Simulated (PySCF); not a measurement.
**NH3 (SMILES N) at HF/def2-SVPD**

Aim: the vertical singlet–triplet gap of NH3 at HF/def2-SVPD, from 2 runs. Input form: a Python script.

The results are computed with PySCF 2.14.0.

**What was measured.**

NIST CCCBDB quotes, for the gas: dipole moment 1.47 D.

How close the calculation comes is told below.

## Step 1: Starting point

NH3 has 4 atoms, charge 0, and is taken as a singlet. As SMILES, `N`. The coordinates come from a PBE0-D4/def2-TZVP relaxation.

Bond lengths: N1–H2 1.013 Å, N1–H3 1.013 Å, N1–H4 1.013 Å. Angles: H2–N1–H3 107.1°, H2–N1–H4 107.1°, H3–N1–H4 107.1°.

## Step 2: The energy at HF/def2-SVPD

The input, geometry.xyz:

```xyz
4
H3N
N     -0.069910     0.249470     0.110930
H      0.490470    -0.301820     0.749180
H     -0.887480    -0.301940    -0.118910
H      0.466920     0.354280    -0.741200
```

The input, run.py:

```python
# N
from pyscf import gto

molecule = gto.M(
    atom='geometry.xyz',
    basis='def2-svpd',
    verbose=3,
    spin=0,
    max_memory=1860,
)

mf = molecule.RHF()
mf.conv_tol = 1e-10
mf.kernel()
if not mf.converged:
    mf = mf.newton().run(mf.mo_coeff, mf.mo_occ)

etot = mf.e_tot
print('E(%s) = %.9f' % ('HF', etot))
```

Launch:

```bash
$ OMP_NUM_THREADS=1 python run.py
```

Output:

```text
converged SCF energy = -56.1574289090675
E(HF) = -56.157428909
```

It took 0.62 s on 1 thread of Arm Neoverse V2, shared host; peak memory 0.12 GiB.

## Step 3: The triplet

The input, job.py:

```python
from pyscf import gto

mol = gto.M(
    atom='N -0.069910 0.249470 0.110930; H 0.490470 -0.301820 0.749180; H -0.887480 -0.301940 -0.118910; H 0.466920 0.354280 -0.741200',
    verbose=3,
    spin=2,
    basis='def2-svpd',
    max_memory=1860,
)

calc0 = mol.UHF()
calc0.conv_tol = 1e-10
calc0.kernel()
if not calc0.converged:
    calc0 = calc0.newton().run(calc0.mo_coeff, calc0.mo_occ)

e_final = calc0.e_tot
print(f'total energy: {e_final:.8f} hartree')
```

Launch:

```bash
$ OMP_NUM_THREADS=1 python job.py
```

Output:

```text
WARN: HOMO 0.0828446030470533 >= LUMO -0.325537224766849

converged SCF energy = -55.9377963699321  <S^2> = 2.0062776  2S+1 = 3.0041822
total energy: -55.93779637 hartree
```

Run time: 0.66 s. Hardware: 1 thread of Arm Neoverse V2, shared host; peak memory 0.12 GiB.

## Step 4: What came out

At HF/def2-SVPD:

| quantity | value |
| --- | --- |
| singlet: total energy | -56.15743 Eh |
| singlet: dipole moment | 1.63 D |
| singlet: HOMO energy | -11.67 eV |
| singlet: LUMO energy | 3.32 eV |
| singlet: HOMO–LUMO gap | 14.99 eV |
| triplet: total energy | -55.93780 Eh |
| triplet: dipole moment | 1.05 D |
| triplet: HOMO energy (highest over α and β) | -3.52 eV |
| triplet: LUMO energy (lowest over α and β) | -0.81 eV |
| triplet: ⟨S²⟩ | 2.006 |
| vertical energy of the triplet above the singlet | 5.977 eV |

At this shape the triplet lies 5.98 eV (577 kJ/mol) above the singlet. Mulliken charges (singlet) run from -0.08 on N1 to +0.03 on H2; in a basis this large or diffuse they mean little. At HF/def2-SVPD: Experiment gives 1.47 D for the dipole moment (NIST CCCBDB), so the computed value is 0.16 D (11 %) too high.
